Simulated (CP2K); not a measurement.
# C4H6 (SMILES C=C1CC1): B3LYP/6-31G(d) (spherical functions), part 2 of 2

CP2K 2026.2.

## (3) The distorted shape, same level

File gas.inp:

```
&GLOBAL
  PROJECT_NAME gas
  RUN_TYPE ENERGY
  PRINT_LEVEL MEDIUM
&END GLOBAL

&FORCE_EVAL
  METHOD QUICKSTEP
  &DFT
    BASIS_SET_FILE_NAME ./6_31gs.basis
    POTENTIAL_FILE_NAME POTENTIAL
    &QS
      METHOD GAPW
      EPS_DEFAULT 1.0E-10
    &END QS
    &MGRID
      CUTOFF 280
      REL_CUTOFF 50
      NGRIDS 4
    &END MGRID
    &POISSON
      PERIODIC NONE
      POISSON_SOLVER MULTIPOLE
    &END POISSON
    &SCF
      SCF_GUESS ATOMIC
      EPS_SCF 1.0E-07
      MAX_SCF 100
      ADDED_MOS 5
      &DIAGONALIZATION
        ALGORITHM STANDARD
      &END DIAGONALIZATION
      &MIXING
        METHOD DIRECT_P_MIXING
        ALPHA 0.4
      &END MIXING
    &END SCF
    &XC
      &XC_FUNCTIONAL
        &HYB_GGA_XC_B3LYP
        &END HYB_GGA_XC_B3LYP
      &END XC_FUNCTIONAL
      &HF
        FRACTION 0.2
        &SCREENING
          EPS_SCHWARZ 1.0E-10
        &END SCREENING
        &MEMORY
          MAX_MEMORY 1050
        &END MEMORY
      &END HF
    &END XC
    &PRINT
      &MOMENTS
        PERIODIC F
        REFERENCE COM
        MAX_MOMENT 1
      &END MOMENTS
      &MO ON
        ENERGIES T
        OCCUPATION_NUMBERS T
        NDIGITS 6
        &EACH
          QS_SCF 0
        &END EACH
        ADD_LAST NUMERIC
      &END MO
      &LOWDIN ON
      &END LOWDIN
      &HIRSHFELD OFF
      &END HIRSHFELD
      &MO_MOLDEN ON
        NDIGITS 8
      &END MO_MOLDEN
    &END PRINT
  &END DFT
  &SUBSYS
    &CELL
      ABC 10.4 10.9 10.5
      PERIODIC NONE
    &END CELL
    &COORD
      C     -1.115291     1.009748    -0.971912
      C     -0.135941     0.421338    -0.321942
      C      0.690989    -0.764092    -0.130142
      C      0.887309     0.494138     0.714108
      H     -1.653261     0.497578    -1.762502
      H     -1.415731     2.025438    -0.737672
      H      0.122140    -1.892780     0.496620
      H      1.447779    -0.997292    -0.872242
      H      1.773849     1.092418     0.529908
      H      0.579499     0.457438     1.754168
    &END COORD
    &TOPOLOGY
      &CENTER_COORDINATES
      &END CENTER_COORDINATES
    &END TOPOLOGY
    &KIND C
      BASIS_SET 6-31Gs
      POTENTIAL ALL
      LEBEDEV_GRID 194
      RADIAL_GRID 100
    &END KIND
    &KIND H
      BASIS_SET 6-31Gs
      POTENTIAL ALL
      LEBEDEV_GRID 194
      RADIAL_GRID 100
    &END KIND
  &END SUBSYS
&END FORCE_EVAL
```

On the command line:

```
OMP_NUM_THREADS=1 cp2k.psmp gas.inp > gas.out
```

Output:

```text
CP2K| version string:                                       CP2K version 2026.2
 CP2K| Input file name                                                   gas.inp

 GLOBAL| Basis set file name                                      ./6_31gs.basis
 GLOBAL| Potential file name                                           POTENTIAL
 GLOBAL| Coordinate file name                                      __STD_INPUT__
 GLOBAL| Method name                                                        CP2K
 GLOBAL| Project name                                                        gas
 GLOBAL| Run type                                                         ENERGY
 GLOBAL| FFT library                                                       FFTW3
 GLOBAL| Diagonalization library                                       ScaLAPACK
 GLOBAL| Global print level                                               MEDIUM
 GLOBAL| Total number of message passing processes                             1
 GLOBAL| Number of threads for this process                                    1
 GLOBAL| CPU model name                                                  UNKNOWN

 CELL| Volume [angstrom^3]:                                          1190.280000
 CELL| Vector a [angstrom]:      10.400     0.000     0.000   |a| =    10.400000
 CELL| Vector b [angstrom]:       0.000    10.900     0.000   |b| =    10.900000
 CELL| Vector c [angstrom]:       0.000     0.000    10.500   |c| =    10.500000
 CELL| Angle (b,c), alpha [degree]:                                    90.000000
 CELL| Angle (a,c), beta  [degree]:                                    90.000000
 CELL| Angle (a,b), gamma [degree]:                                    90.000000
 CELL| Numerically orthorhombic:                                             YES
 CELL| Periodicity                                                          NONE

 GENERATE|  Preliminary Number of Bonds generated:                             0
 GENERATE|  Achieved consistency in connectivity generation.

 PW_GRID| Information for grid number                                          1
 PW_GRID| Cutoff [a.u.]                                                     26.8
 PW_GRID| spherical cutoff:                                                   NO
 PW_GRID|   Bounds   1              0      49                Points:          50
 PW_GRID|   Bounds   2              0      49                Points:          50
 PW_GRID|   Bounds   3              0      49                Points:          50
 PW_GRID| Volume element (a.u.^3)  0.6426E-01     Volume (a.u.^3)      8032.4077
 PW_GRID| Grid span                                                    HALFSPACE

 DFT| Spin restricted Kohn-Sham (RKS) calculation                            RKS
 DFT| Multiplicity                                                             1
 DFT| Number of spin states                                                    1
 DFT| Charge                                                                   0
 DFT| Self-interaction correction (SIC)                                       NO
 DFT| Cutoffs: density                                              1.000000E-10
 DFT|          gradient                                             1.000000E-10
 DFT|          tau                                                  1.000000E-10
 DFT|          cutoff_smoothing_range                               0.000000E+00
 DFT| XC density smoothing                                                  NONE
 DFT| XC derivatives                                                          PW

 FUNCTIONAL| HYB_GGA_XC_B3LYP:
 FUNCTIONAL| {scale=1.000, spin-unpolarized}

[... 182 lines left out ...]
  Step     Update method      Time    Convergence         Total energy    Change
[... 1 line left out ...]
  Decoupling Energy:                                               0.0000023551
[... 2 lines left out ...]
  Decoupling Energy:                                               0.0000079932
[... 1 line left out ...]
  Decoupling Energy:                                               0.0000064487
[... 1 line left out ...]
  Decoupling Energy:                                               0.0000073936
[... 1 line left out ...]
  Decoupling Energy:                                               0.0000087438
[... 1 line left out ...]
  Decoupling Energy:                                               0.0000097350
     6 DIIS/Diag.  0.18E-02    1.2     0.03945850      -155.9682178652  3.29E-02
  Decoupling Energy:                                               0.0000110499
     7 DIIS/Diag.  0.52E-03    1.2     0.00007937      -155.9217177646  4.65E-02
  Decoupling Energy:                                               0.0000110951
     8 DIIS/Diag.  0.50E-03    1.2     0.00035199      -155.9217176205  1.44E-07
  Decoupling Energy:                                               0.0000111175
     9 DIIS/Diag.  0.14E-03    1.2     0.00010033      -155.9217184941 -8.74E-07
  Decoupling Energy:                                               0.0000110720
    10 DIIS/Diag.  0.10E-03    1.2     0.00004882      -155.9217185206 -2.64E-08
  Decoupling Energy:                                               0.0000110893
    11 DIIS/Diag.  0.24E-04    1.2     0.00001053      -155.9217185383 -1.77E-08
  Decoupling Energy:                                               0.0000110909
    12 DIIS/Diag.  0.40E-05    1.2     0.00000222      -155.9217185388 -4.49E-10
  Decoupling Energy:                                               0.0000110895
    13 DIIS/Diag.  0.19E-05    1.2     0.00000063      -155.9217185388 -1.17E-11
  Decoupling Energy:                                               0.0000110901
    14 DIIS/Diag.  0.11E-06    1.2     0.00000009      -155.9217185388 -2.93E-12

  *** SCF run converged in    14 steps ***

  Electronic density on regular grids:        -22.8436430689        7.1563569311
  Core density on regular grids:               30.0000000000        0.0000000000
  Hard and soft densities (Lebedev):          -52.4624639803      -45.3061068143
  Total Rho_soft + Rho1_hard - Rho1_soft      -30.0000002349
  Total charge density (r-space):              -0.0000002349
  Total Rho_soft + Rho0_soft (g-space):        -0.0000052004

  Overlap energy of the core charge distribution:               0.00001257066245
  Self energy of the core charge distribution:               -124.91383022942121
  Core Hamiltonian energy:                                    -26.33513070069660
  Hartree energy:                                              50.91230696976804
  Exchange-correlation energy:                                 -7.91707292757980
  Hartree-Fock Exchange energy:                                -4.55465298004433

  GAPW| Exc from hard and soft atomic rho1:                   -11.39969399769601
  GAPW| local Eh = 1 center integrals:                        -31.71365724377538

  Total energy:                                              -155.92171853878284

 MO| EIGENVALUES AND OCCUPATION NUMBERS
 MO|
 MO|  Index      Eigenvalue [a.u.]        Eigenvalue [eV]             Occupation
 MO|      1             -10.209695            -277.819920               2.000000
 MO|      2             -10.191692            -277.330053               2.000000
 MO|      3             -10.185577            -277.163646               2.000000
[... 16 lines of this table left out ...]
 MO|     20               0.143570               3.906743               0.000000
 MO| Sum:                                                              30.000000
 MO| E(Fermi):           -0.253806 a.u.         -6.906409 eV
 MO| Band gap:            0.252525 a.u.          6.871564 eV

 !-----------------------------------------------------------------------------!
                     Mulliken Population Analysis

 #  Atom  Element  Kind  Atomic population                           Net charge
       1     C        1          6.425758                             -0.425758
       2     C        1          5.768148                              0.231852
       3     C        1          6.316557                             -0.316557
[... 6 lines of this table left out ...]
      10     H        2          0.832338                              0.167662
 # Total charge                             30.000000                  0.000000

 !-----------------------------------------------------------------------------!

 LOWDIN POPULATION ANALYSIS

 #  Atom  Element  Kind  Atomic population                           Net charge
       1     C        1          6.277690                             -0.277690
       2     C        1          6.028420                             -0.028420
       3     C        1          6.216864                             -0.216864
[... 6 lines of this table left out ...]
      10     H        2          0.857888                              0.142112
 # Total charge                             30.000000                  0.000000

 ELECTRIC/MAGNETIC MOMENTS
  Reference Point [Bohr]              9.87995945     10.70253822      9.61022329
  Charges
    Electronic=    -30.00000000    Core=    30.00000000    Total=    -0.00000000
  Dipoles are based on the traditional operator.
  Dipole moment [Debye]
    X=  0.3352113E+00 Y=  0.1389387E+00 Z=  0.9669555E-01  Total=      0.3755271

 ENERGY| Total FORCE_EVAL ( QS ) energy [hartree]           -155.921718538782841

 MEMORY| Estimated peak process memory [MiB]                                 691

 -------------------------------------------------------------------------------
 ----                             MULTIGRID INFO                            ----
 -------------------------------------------------------------------------------
 count for grid        1:           1702          cutoff [a.u.]          140.00
 count for grid        2:            430          cutoff [a.u.]           46.67
 count for grid        3:             99          cutoff [a.u.]           15.56
 count for grid        4:             12          cutoff [a.u.]            5.19
 total gridlevel count  :           2243

 -------------------------------------------------------------------------------
 -                                                                             -
 -                                T I M I N G                                  -
 -                                                                             -
 -------------------------------------------------------------------------------
 SUBROUTINE                       CALLS  ASD         SELF TIME        TOTAL TIME
                                MAXIMUM       AVERAGE  MAXIMUM  AVERAGE  MAXIMUM
 CP2K                                 1  1.0    0.023    0.023   18.547   18.547
 qs_energies                          1  2.0    0.000    0.000   18.246   18.246
 scf_env_do_scf                       1  3.0    0.000    0.000   18.090   18.090
 scf_env_do_scf_inner_loop           14  4.0    0.001    0.001   18.090   18.090
 qs_ks_update_qs_env                 14  5.0    0.000    0.000   16.819   16.819
 rebuild_ks_matrix                   14  6.0    0.000    0.000   16.819   16.819
 qs_ks_build_kohn_sham_matrix        14  7.0    0.002    0.002   16.819   16.819
 qs_vxc_create                       14  8.0    0.000    0.000    9.129    9.129
 xc_vxc_pw_create                    14  9.0    0.091    0.091    9.129    9.129
 xc_functional_eval                 294 10.0    0.002    0.002    7.763    7.763
 libxc_lda_eval                     294 11.0    7.757    7.757    7.761    7.761
 xc_rho_set_and_dset_create          14 10.0    0.060    0.060    6.797    6.797
 fft_wrap_pw1pw2                    257 10.3    0.004    0.004    5.556    5.556
 fft_wrap_pw1pw2_140                170 11.7    0.049    0.049    5.409    5.409
 calculate_vxc_atom                  14  8.0    0.277    0.277    3.610    3.610
 -------------------------------------------------------------------------------

 -------------------------------------------------------------------------------
```

Wall time 19 s (1 thread of Arm Neoverse V2, shared host); peak memory 0.67 GiB.

## (4) Summary of results

What follows sums up all 2 parts.

At B3LYP/6-31G* (spherical functions):

| quantity | value |
| --- | --- |
| first shape: total energy | -155.95822 Eh |
| first shape: dipole moment | 0.42 D |
| first shape: HOMO energy | -6.87 eV |
| first shape: LUMO energy | 0.47 eV |
| first shape: HOMO–LUMO gap | 7.33 eV |
| distorted shape: total energy | -155.92172 Eh |
| distorted shape: dipole moment | 0.38 D |
| distorted shape: HOMO energy | -6.91 eV |
| distorted shape: LUMO energy | -0.03 eV |
| distorted shape: HOMO–LUMO gap | 6.87 eV |
| energy change with the C3–H7 bond stretched from 1.085 to 1.411 Å | 0.993 eV |

In words: With the C3–H7 bond stretched from 1.085 to 1.411 Å the energy rises by 0.99 eV (95.8 kJ/mol). The first shape isn't relaxed at this level, so the change isn't measured from a minimum. The measured dipole moment is 0.40 D (NIST CCCBDB); the computed value is 0.02 D (5 %) too high.
